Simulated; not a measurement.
# SiH₃O (doublet): correlated methods under varied settings at distance Si1–O2 = 1.341 Å

What do other methods and options give for SiH₃O (doublet) at this geometry, and how long do they take?

Program: an electronic-structure code, Gaussian basis. Level of theory: the settings change from run to run. These are calculated values, not measurements.

26 further runs of the same task are left out: 1 for a mislabelled method, 1 for a known fault of the program, 20 that didn't finish, 4 set aside as unsound or not needed.

## (1) The system

The geometry derives from a PBE0/def2-TZVP stationary point (not a proven minimum). One bond is set to the value named and the two fragments are kept rigid.

5 atoms, charge 0, spin multiplicity 2.

Atoms are counted from 1 here; the program's logs count them from 0.

Bond lengths: Si1–O2 1.341 Å, Si1–H3 1.493 Å, Si1–H4 1.485 Å, Si1–H5 1.485 Å. Angles: O2–Si1–H3 100.6°, O2–Si1–H4 112.5°, O2–Si1–H5 112.5°, H3–Si1–H4 110.4°, H3–Si1–H5 110.4°, H4–Si1–H5 110.2°.

Coordinates:

```
Si    0.00237    0.00000    0.42532
O    -0.01869    0.00000   -0.91551
H     1.47458   -0.00011    0.67573
H    -0.62187    1.21795    1.00262
H    -0.62206   -1.21785    1.00262
```

## (2) CCSD(T) on ROHF/def2-SVP

Input file in.yaml:

```yaml
crystal:
  periodic: [false, false, false]
  atoms:
    - {symbol: Si, position_ang: [0.002367, 0.000000, 0.425322]}
    - {symbol: O, position_ang: [-0.018685, 0.000001, -0.915512]}
    - {symbol: H, position_ang: [1.474576, -0.000114, 0.675728]}
    - {symbol: H, position_ang: [-0.621874, 1.217950, 1.002618]}
    - {symbol: H, position_ang: [-0.622062, -1.217854, 1.002618]}
basis:
  gaussian: {orbitals: def2-SVP}
magnetization: {spin_polarized: false, initial_magnetization: 1}
correlation: {method: ccsd_t, electrons: outside_noble_gas}
output: {forces: true}
```

Run with:

```sh
$ dft run in.yaml --threads 1 --pin off --events-out ev --progress --plain --max-ram 2393MiB
```

Standard output (excerpt; [...] marks lines left out):

```text
Functional definition: HF
  name "HF"
  cite "Fock, Z. Phys. 61, 126 (1930) doi:10.1007/BF01340294"
  parent pbe
[...]
446 factors; integrals over basis functions are off by at most 1.0e-3 eV
[...]
mean field -9938.44709637 eV, -365.2311942700 hartree, gradient 4.8e-6 eV, S^2 0.750000; 10 other end points of the search recorded, 0 dependent functions left out
[...]
determinant -9938.44709637 eV, -365.2311942700 hartree, with singles and doubles -9946.26741004 eV, -365.5185854967 hartree
determinant -9938.17290153 eV, -365.2211177957 hartree, with singles and doubles -9945.89816464 eV, -365.5050159786 hartree
determinant -9936.73863071 eV, -365.1684093153 hartree, with singles and doubles -9944.29791252 eV, -365.4462077978 hartree
determinant -9938.44709637 eV, -365.2311942700 hartree, with singles and doubles -9946.26924748 eV, -365.5186530214 hartree
determinant -9938.17290153 eV, -365.2211177957 hartree, with singles and doubles -9945.90029555 eV, -365.5050942882 hartree
6 core orbitals not correlated: weight in the atoms' cores, before any rotation towards them, 1.000 or more for the frozen orbitals, at most 0.000 for the correlated occupied ones
reference -9938.44709637 eV, -365.2311942700 hartree; 7, 6 occupied and 34, 35 virtual orbitals, 446 factors
second order -6.64639771 eV of doubles, -0.09577297 eV of singles
cycle   1  -7.82214611 eV  change    5.0e-6 eV  update   2.7e-6
[...]
cycle   6  -7.82214259 eV  change    2.4e-7 eV  update   1.2e-7
perturbative correction -0.15867564 eV, -0.0058312224 hartree
[...]
Total energy: -9946.42791460 eV, -365.5244839306 hartree
Atom 0 at     0.002367     0.000000     0.425322 Å, force    -1.054846     0.000084    23.738310 eV/Å
Atom 1 at    -0.018685     0.000001    -0.915512 Å, force     0.165645    -0.000015   -24.996255 eV/Å
Atom 2 at     1.474576    -0.000114     0.675728 Å, force     0.605223    -0.000047     0.168156 eV/Å
Atom 3 at    -0.621874     1.217950     1.002618 Å, force     0.141998     0.123255     0.544895 eV/Å
Atom 4 at    -0.622062    -1.217854     1.002618 Å, force     0.141979    -0.123277     0.544895 eV/Å
Dipole moment:     0.102008    -0.000008     0.276383 e Å
```

Run time: 9 s. Hardware: 1 thread of Arm Neoverse V1, shared host.

From the report: correlation -7.9808 eV; T1 0.047; largest double amplitude 0.04.

## (3) CCSD(T) on ROHF/cc-pVDZ

in.yaml, as its differences from that of step 2:

```diff
@@ -9,5 +9,4 @@
 basis:
-  gaussian: {orbitals: def2-SVP}
+  gaussian: {orbitals: cc-pVDZ, fitting: {mean_field: def2-universal-jkfit}}
 magnetization: {spin_polarized: false, initial_magnetization: 1}
 correlation: {method: ccsd_t, electrons: outside_noble_gas}
-output: {forces: true}
```

Same command.

Standard output (excerpt; [...] marks lines left out):

```text
Functional definition: HF
  name "HF"
  cite "Fock, Z. Phys. 61, 126 (1930) doi:10.1007/BF01340294"
  parent pbe
[...]
259 factors; integrals over basis functions are off by at most 3.5e-1 eV
[...]
mean field -9942.39788600 eV, -365.3763831111 hartree, gradient 2.4e-6 eV, S^2 0.750000; 10 other end points of the search recorded, 0 dependent functions left out
[...]
determinant -9942.39788600 eV, -365.3763831111 hartree, with singles and doubles -9950.25561636 eV, -365.6651493757 hartree
determinant -9942.12972143 eV, -365.3665282451 hartree, with singles and doubles -9949.89643131 eV, -365.6519495687 hartree
determinant -9940.64952134 eV, -365.3121318949 hartree, with singles and doubles -9948.24623656 eV, -365.5913060300 hartree
determinant -9942.39788600 eV, -365.3763831111 hartree, with singles and doubles -9950.25738607 eV, -365.6652144114 hartree
determinant -9942.12972143 eV, -365.3665282451 hartree, with singles and doubles -9949.89852993 eV, -365.6520266913 hartree
6 core orbitals not correlated: weight in the atoms' cores, before any rotation towards them, 1.000 or more for the frozen orbitals, at most 0.000 for the correlated occupied ones
reference -9942.39788600 eV, -365.3763831111 hartree; 7, 6 occupied and 34, 35 virtual orbitals, 259 factors
second order -6.66478824 eV of doubles, -0.09652374 eV of singles
cycle   1  -7.85949488 eV  change    5.2e-6 eV  update   2.7e-6
perturbative correction -0.15972197 eV, -0.0058696743 hartree
Total energy: -9950.41710285 eV, -365.6710838948 hartree
```

Wall time 4.8 s (1 thread of Arm Neoverse V1, shared host).

From the report: correlation -8.0192 eV; T1 0.046; largest double amplitude 0.04.

## (4) CCSD on ROHF/cc-pVDZ

in.yaml, as its differences from that of step 3:

```diff
@@ -9,4 +9,5 @@
 basis:
-  gaussian: {orbitals: cc-pVDZ, fitting: {mean_field: def2-universal-jkfit}}
+  gaussian: {orbitals: cc-pVDZ}
 magnetization: {spin_polarized: false, initial_magnetization: 1}
-correlation: {method: ccsd_t, electrons: outside_noble_gas}
+correlation: {method: ccsd, electrons: outside_noble_gas}
+output: {forces: true}
```

The command is unchanged.

Standard output (excerpt; [...] marks lines left out):

```text
Functional definition: HF
  name "HF"
  cite "Fock, Z. Phys. 61, 126 (1930) doi:10.1007/BF01340294"
  parent pbe
[...]
441 factors; integrals over basis functions are off by at most 9.3e-4 eV
[...]
mean field -9942.39963547 eV, -365.3764474029 hartree, gradient 6.3e-6 eV, S^2 0.750000; 10 other end points of the search recorded, 0 dependent functions left out
[...]
determinant -9942.39963547 eV, -365.3764474029 hartree, with singles and doubles -9950.25897837 eV, -365.6652729275 hartree
determinant -9942.13148819 eV, -365.3665931723 hartree, with singles and doubles -9949.89988806 eV, -365.6520766020 hartree
determinant -9940.65104444 eV, -365.3121878678 hartree, with singles and doubles -9948.24947964 eV, -365.5914252110 hartree
determinant -9942.39963547 eV, -365.3764474029 hartree, with singles and doubles -9950.26076991 eV, -365.6653387652 hartree
[...]
reference -9942.39963547 eV, -365.3764474029 hartree; 7, 6 occupied and 34, 35 virtual orbitals, 441 factors
second order -6.67319241 eV of doubles, -0.09653958 eV of singles
cycle   1  -7.86112938 eV  change    5.1e-6 eV  update   2.6e-6
[...]
cycle   6  -7.86112585 eV  change    2.3e-7 eV  update   1.2e-7
[...]
Total energy: -9950.26076132 eV, -365.6653384495 hartree
Atom 0 at     0.002367     0.000000     0.425322 Å, force    -0.892937     0.000071    24.574429 eV/Å
Atom 1 at    -0.018685     0.000001    -0.915512 Å, force     0.100719    -0.000010   -25.811676 eV/Å
Atom 2 at     1.474576    -0.000114     0.675728 Å, force     0.637805    -0.000049     0.163542 eV/Å
Atom 3 at    -0.621874     1.217950     1.002618 Å, force     0.077223     0.214296     0.536853 eV/Å
Atom 4 at    -0.622062    -1.217854     1.002618 Å, force     0.077190    -0.214308     0.536853 eV/Å
Dipole moment:     0.088123    -0.000007     0.266742 e Å
```

Wall time 7 s (1 thread of Arm Neoverse V1, shared host).

From the report: correlation -7.8611 eV; T1 0.046; largest double amplitude 0.04.

## (5) CCSD(T)/6-31++G**

in.yaml, as its differences from that of step 4:

```diff
@@ -9,5 +9,6 @@
 basis:
-  gaussian: {orbitals: cc-pVDZ}
+  gaussian: {orbitals: "6-31++G**"}
 magnetization: {spin_polarized: false, initial_magnetization: 1}
-correlation: {method: ccsd, electrons: outside_noble_gas}
+hamiltonian: {xc: {name: PBE}}
+correlation: {method: ccsd_t, electrons: outside_noble_gas}
 output: {forces: true}
```

The command is unchanged.

Standard output (excerpt; [...] marks lines left out):

```text
Functional definition: PBE
  name "PBE"
  cite "Perdew, Burke & Ernzerhof, Phys. Rev. Lett. 77, 3865 (1996) doi:10.1103/PhysRevLett.77.3865"
  parent pbe
[...]
525 factors; integrals over basis functions are off by at most 1.7e-3 eV
[...]
mean field -9962.11219208 eV, -366.1008704968 hartree, gradient 9.5e-7 eV, S^2 0.750000; 5 other end points of the search recorded, 0 dependent functions left out
[...]
6 core orbitals not correlated: weight in the atoms' cores, before any rotation towards them, 1.000 or more for the frozen orbitals, at most 0.000 for the correlated occupied ones
reference -9941.28411699 eV, -365.3354528551 hartree; 7, 6 occupied and 47, 48 virtual orbitals, 525 factors
second order -7.75979493 eV of doubles, -0.58322922 eV of singles
cycle   1  -8.22989160 eV  change    1.3e-1 eV  update   7.6e-2
[...]
cycle  18  -8.59565728 eV  change    8.7e-8 eV  update   1.5e-7
perturbative correction -0.21547780 eV, -0.0079186629 hartree
[...]
Total energy: -9950.09525207 eV, -365.6592560967 hartree
Atom 0 at     0.002367     0.000000     0.425322 Å, force    -1.160924     0.000092    23.759165 eV/Å
Atom 1 at    -0.018685     0.000001    -0.915512 Å, force     0.200243    -0.000018   -24.767262 eV/Å
Atom 2 at     1.474576    -0.000114     0.675728 Å, force     0.558093    -0.000043     0.100956 eV/Å
Atom 3 at    -0.621874     1.217950     1.002618 Å, force     0.201296     0.033124     0.453570 eV/Å
Atom 4 at    -0.622062    -1.217854     1.002618 Å, force     0.201291    -0.033155     0.453570 eV/Å
Dipole moment:     0.103578    -0.000008     0.341800 e Å
```

It took 20 s on 1 thread of Arm Neoverse V1, shared host.

From the report: correlation -8.8111 eV; T1 0.034; largest double amplitude 0.03. The orbitals are Kohn-Sham ones, so correlation energy and T1 don't compare with those on Hartree-Fock orbitals.

## (6) CCSDTQ on ROHF/STO-3G

in.yaml, as its differences from that of step 5:

```diff
@@ -9,6 +9,5 @@
 basis:
-  gaussian: {orbitals: "6-31++G**"}
+  gaussian: {orbitals: STO-3G}
 magnetization: {spin_polarized: false, initial_magnetization: 1}
-hamiltonian: {xc: {name: PBE}}
-correlation: {method: ccsd_t, electrons: outside_noble_gas}
-output: {forces: true}
+correlation: {method: ccsdtq, electrons: outside_noble_gas}
+scf: {lower_state_search: full}
```

The command is unchanged.

Standard output (excerpt; [...] marks lines left out):

```text
Functional definition: HF
  name "HF"
  cite "Fock, Z. Phys. 61, 126 (1930) doi:10.1007/BF01340294"
  parent pbe
[...]
291 factors; integrals over basis functions are off by at most 2.4e-8 eV
[...]
mean field -9823.50496820 eV, -361.0071489705 hartree, gradient 1.9e-6 eV, S^2 0.750000; 13 other end points of the search recorded, 0 dependent functions left out
[...]
determinant -9823.50496820 eV, -361.0071489705 hartree, with singles and doubles -9825.61429338 eV, -361.0846652410 hartree
determinant -9823.25409341 eV, -360.9979294919 hartree, with singles and doubles -9825.32629912 eV, -361.0740816472 hartree
determinant -9821.67988580 eV, -360.9400784293 hartree, with singles and doubles -9823.56514512 eV, -361.0093604317 hartree
determinant -9823.50496820 eV, -361.0071489705 hartree, with singles and doubles -9825.61505243 eV, -361.0846931359 hartree
determinant -9823.25409341 eV, -360.9979294919 hartree, with singles and doubles -9825.32697070 eV, -361.0741063274 hartree
6 core orbitals not correlated: weight in the atoms' cores, before any rotation towards them, 1.000 or more for the frozen orbitals, at most 0.000 for the correlated occupied ones
reference -9823.50496820 eV, -361.0071489705 hartree; 7, 6 occupied and 4, 5 virtual orbitals, 291 factors
second order -1.41388319 eV of doubles, -0.02769218 eV of singles
cycle   1  -1.82375770 eV  change   -3.8e-1 eV  update   6.2e-2
[...]
cycle  19  -2.16702835 eV  change   -2.0e-7 eV  update   8.3e-7
Total energy: -9825.67199655 eV, -361.0867857934 hartree
```

It took 36 s on 1 thread of Arm Neoverse V1, shared host; peak memory 0.46 GiB.

From the report: correlation -2.1670 eV; T1 0.022; largest double amplitude 0.06.

## (7) All runs side by side

Where basis and cores are those of an earlier UCCSDT(Q)/cc-pVDZ run (-9950.4647 eV), and the state is the same kind, the miss against it is given.

| level | correlated | functions | energy (eV) | from UCCSDT(Q) (meV) | time |
| --- | --- | --- | --- | --- | --- |
| CCSD(T) on ROHF/def2-SVP | outside noble gas | 47 | -9946.4279 |  | 9 s |
| CCSD(T) on ROHF/cc-pVDZ | outside noble gas | 47 | -9950.4171 | 47.6 | 4.8 s |
| CCSD on ROHF/cc-pVDZ | outside noble gas | 47 | -9950.2608 | 204.0 | 7 s |
| CCSD(T)/6-31++G** (on PBE orbitals) | outside noble gas | 60 | -9950.0953 |  | 20 s |
| CCSDTQ on ROHF/STO-3G | outside noble gas | 17 | -9825.6720 |  | 36 s |

## (8) Summary of results

```
quantity                           value
    runs                               5
quickest  CCSD(T) on ROHF/cc-pVDZ, 4.8 s
 slowest     CCSDTQ on ROHF/STO-3G, 36 s
```

What this shows: Total energies in different bases, with other cores or another treatment of relativity can't be set against each other. CCSDTQ on ROHF/STO-3G took 8 times as long as CCSD(T) on ROHF/cc-pVDZ; the jobs differ in more than the method. Among the correlated runs with a miss given, it spans +48 to +204 meV.
